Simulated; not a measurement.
According to the unnamed program at the PBE+D3(BJ) level (PAW), Bi2Se3 in the trigonal phase (R-3m; Bi on 6c, Se on 3a, Se on 6c) relaxes to a = 4.145 Å, c = 28.433 Å. Bi has 6 nearest neighbours from 2.86 Å (octahedral); Se on 3a has 6 nearest neighbours from 3.07 Å (octahedral); Se on 6c has 3 nearest neighbours from 2.86 Å (trigonal pyramidal). Its formation energy from the elements is -0.40 eV/atom, with no fitted shifts.

It is gapped at this level: 0.16 eV (direct). The valence maximum lies at Γ and the conduction minimum at Γ. Electrons at the band edge weigh 0.094 mₑ (isotropic). The hole mass is 0.092, 0.13, 0.13 mₑ (principal values).

The bulk modulus is 35.5 GPa.

Measured, for comparison: gap (eV) 0.30 [temperature not stated; as given in Sudong Park, Byungki Ryu, Journal of the Korean Physical Society (2016), arXiv:1610.06451] against 0.16 (no spin–orbit coupling); a (Å) 4.143 [temperature not stated; as given in Xin Luo, Michael B. Sullivan, Su Ying Quek, Physical Review B (2012), arXiv:1308.1523] against 4.145; c (Å) 28.636 [temperature not stated; as given in Xin Luo, Michael B. Sullivan, Su Ying Quek, Physical Review B (2012), arXiv:1308.1523] against 28.433. The calculation is for a static lattice.

The cell was relaxed with PBE+D3(BJ) under the symmetry of its start. The references are the lowest solids computed at this level, not always the standard phases. Scalar-relativistic: spin–orbit coupling is off unless named, which matters more the heavier the elements.

Potentials: the earlier of the program's two PAW sets.
